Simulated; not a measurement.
Results of r²SCAN50 (PAW) for CsCl-type TlBr.

Run with plane-wave cutoff 520 eV, 6×6×6 k mesh, Fermi–Dirac smearing 0.01 eV, scalar-relativistic PAW data made under PBE.

Computed points:

```tsv
V (Å³/atom)	E − E_lowest (meV/atom)	P (GPa)
30.142	9.49	1.701
31.253	1.51	0.639
31.908	0.00	0.111
32.856	1.34	-0.545
33.657	5.27	-1.014
```

### Question
Estimate the bulk modulus from the pressures at 31.253 and 32.856 Å³/atom, and compare it with a fit to all energies.

### Answer
B = −V dP/dV. Between V = 31.253 and 32.856 Å³/atom, dP/dV = (-0.545 − (0.639))/(32.856 − 31.253) = -0.739 GPa per Å³/atom; at the midpoint 32.055 Å³/atom this gives B ≈ 23.7 GPa. The third-order Birch–Murnaghan fit gives V0 = 32.057 Å³/atom, B0 = 23.6 GPa, B′ = 5.1, which lies within 1 % of that estimate.

Measured, for comparison: equilibrium volume per atom 31.62 Å³/atom (temperature not stated, not corrected to a static lattice; as tabulated in Du and Singh (2010), arXiv:1001.5458). Computed (rounded) less measured: equilibrium volume per atom +1.4 %.

Spin–orbit coupling is not included; it can shift volumes and moduli of such heavy elements.

Computed values are for the static lattice.
